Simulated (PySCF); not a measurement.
C$_{4}$H$_{10}$, charge -1, doublet, at the geometry of the source list (a state made from the parent by changing its charge; the spin is typed, not shown lowest) (in this run its highest filled SCF level lies above zero, so its values depend strongly on the basis, on diffuse functions most of all); PySCF with BLYP/def2-SVP.

Input for PySCF:
```python
from pyscf import gto, scf, dft

mol = gto.M(
    atom='''
C    -0.035900    1.363400   -0.488500
C     0.029800    0.121900    0.396500
C     1.260300   -0.712500    0.052500
C    -1.239100   -0.711200    0.239800
H     0.858100    1.970800   -0.365100
H    -0.114500    1.078200   -1.535700
H    -0.900900    1.971700   -0.233400
H     0.108200    0.443300    1.441700
H     2.168900   -0.128500    0.181900
H     1.213200   -1.048200   -0.981500
H     1.322100   -1.588500    0.694500
H    -1.205500   -1.587200    0.883800
H    -2.117700   -0.126300    0.503100
H    -1.347000   -1.046900   -0.789700
''',
    basis='def2-svp',
    charge=-1,
    spin=1,
    verbose=4,
)

mf = dft.UKS(mol)
mf.xc = 'blyp'
mf.kernel()
```

It wrote (shortened):

```
PySCF version 2.14.0

[INPUT] verbose = 4
[INPUT] num. atoms = 14
[INPUT] num. electrons = 35
[INPUT] charge = -1
[INPUT] spin (= nelec alpha-beta = 2S) = 1
[INPUT] symmetry False subgroup None
[INPUT] Mole.unit = angstrom
[INPUT] Symbol           X                Y                Z      unit          X                Y                Z       unit  Magmom
[INPUT]  1 C     -0.035900000000   1.363400000000  -0.488500000000 AA   -0.067841167872   2.576452598232  -0.923131211850 Bohr   0.0
[INPUT]  2 C      0.029800000000   0.121900000000   0.396500000000 AA    0.056313838512   0.230357614584   0.749276408390 Bohr   0.0
[INPUT]  3 C      1.260300000000  -0.712500000000   0.052500000000 AA    2.381621834789  -1.346429863753   0.099210621540 Bohr   0.0
[INPUT]  4 C     -1.239100000000  -0.711200000000   0.239800000000 AA   -2.341559640949  -1.343973219791   0.453156324671 Bohr   0.0
[INPUT]  5 H      0.858100000000   1.970800000000  -0.365100000000 AA    1.621573987489   3.724272246293  -0.689939008079 Bohr   0.0
[INPUT]  6 H     -0.114500000000   1.078200000000  -1.535700000000 AA   -0.216373641263   2.037502707506  -2.902052409495 Bohr   0.0
[INPUT]  7 H     -0.900900000000   1.971700000000  -0.233400000000 AA   -1.702454265621   3.725972999805  -0.441062077473 Bohr   0.0
[INPUT]  8 H      0.108200000000   0.443300000000   1.441700000000 AA    0.204468366678   0.837715591020   2.724418153785 Bohr   0.0
[INPUT]  9 H      2.168900000000  -0.128500000000   0.181900000000 AA    4.098626991569  -0.242829807007   0.343741182058 Bohr   0.0
[INPUT] 10 H      1.213200000000  -1.048200000000  -0.981500000000 AA    2.292615734322  -1.980810923769  -1.854766191261 Bohr   0.0
[INPUT] 11 H      1.322100000000  -1.588500000000   0.694500000000 AA    2.498406909287  -3.001829948872   1.312414793510 Bohr   0.0
[INPUT] 12 H     -1.205500000000  -1.587200000000   0.883800000000 AA   -2.278064843163  -2.999373304910   1.670139948891 Bohr   0.0
[INPUT] 13 H     -2.117700000000  -0.126300000000   0.503100000000 AA   -4.001873013991  -0.238672409533   0.950721213269 Bohr   0.0
[INPUT] 14 H     -1.347000000000  -1.046900000000  -0.789700000000 AA   -2.545461089789  -1.978354279807  -1.492316720569 Bohr   0.0

nuclear repulsion = 135.248882099874
number of shells = 54
number of NR pGTOs = 166
number of NR cGTOs = 106
basis = def2-svp
ecp = {}

******** <class 'pyscf.dft.uks.UKS'> ********
method = UKS
initial guess = minao
damping factor = 0
level_shift factor = 0
DIIS = <class 'pyscf.scf.diis.CDIIS'>
diis_start_cycle = 1
diis_space = 8
diis_damp = 0
SCF conv_tol = 1e-09
SCF conv_tol_grad = None
SCF max_cycles = 50
direct_scf = True
direct_scf_tol = 1e-13
number electrons alpha = 18  beta = 17
XC library pyscf.dft.libxc version 7.1.2
    S. Lehtola, C. Steigemann, M. J. T. Oliveira, and M. A. L. Marques,  SoftwareX 7, 1–5 (2018)
XC functionals = blyp
    A. D. Becke,  Phys. Rev. A 38, 3098 (1988)
    C. Lee, W. Yang, and R. G. Parr,  Phys. Rev. B 37, 785 (1988)
    B. Miehlich, A. Savin, H. Stoll, and H. Preuss,  Chem. Phys. Lett. 157, 200 (1989)
radial grids:
    Treutler-Ahlrichs [JCP 102, 346 (1995); DOI:10.1063/1.469408] (M4) radial grids

becke partition: Becke, JCP 88, 2547 (1988); DOI:10.1063/1.454033
pruning grids: <function nwchem_prune>
grids dens level: 3
symmetrized grids: False
atomic radii adjust function: <function treutler_atomic_radii_adjust>
small_rho_cutoff = 0
Set gradient conv threshold to 3.16228e-05
tot grids = 154552
init E= -158.126608655308

cycle= 1 E= -157.955822976595  delta_E= 0.171  |g|= 0.479  |ddm|= 6.92
cycle= 2 E= -157.697661129503  delta_E= 0.258  |g|= 0.828  |ddm|=  8.3
cycle= 3 E= -158.10119390307  delta_E= -0.404  |g|= 0.0554  |ddm|= 4.03
cycle= 4 E= -158.102185177292  delta_E= -0.000991  |g|= 0.0327  |ddm|= 0.413
cycle= 5 E= -158.102692485994  delta_E= -0.000507  |g|= 0.00605  |ddm|= 0.146
cycle= 6 E= -158.102710206765  delta_E= -1.77e-05  |g|= 0.00203  |ddm|= 0.115
cycle= 7 E= -158.102713505942  delta_E= -3.3e-06  |g|= 0.000238  |ddm|= 0.0404
cycle= 8 E= -158.102713556289  delta_E= -5.03e-08  |g|= 3.82e-05  |ddm|= 0.00739
cycle= 9 E= -158.102713557516  delta_E= -1.23e-09  |g|= 8.69e-06  |ddm|= 0.000414
cycle= 10 E= -158.102713557576  delta_E= -6.05e-11  |g|= 2.15e-06  |ddm|= 0.000205
Extra cycle  E= -158.102713557573  delta_E= 3.69e-12  |g|= 3.55e-06  |ddm|= 9.54e-05
converged SCF energy = -158.102713557573  <S^2> = 0.75044087  2S+1 = 2.0004408
```
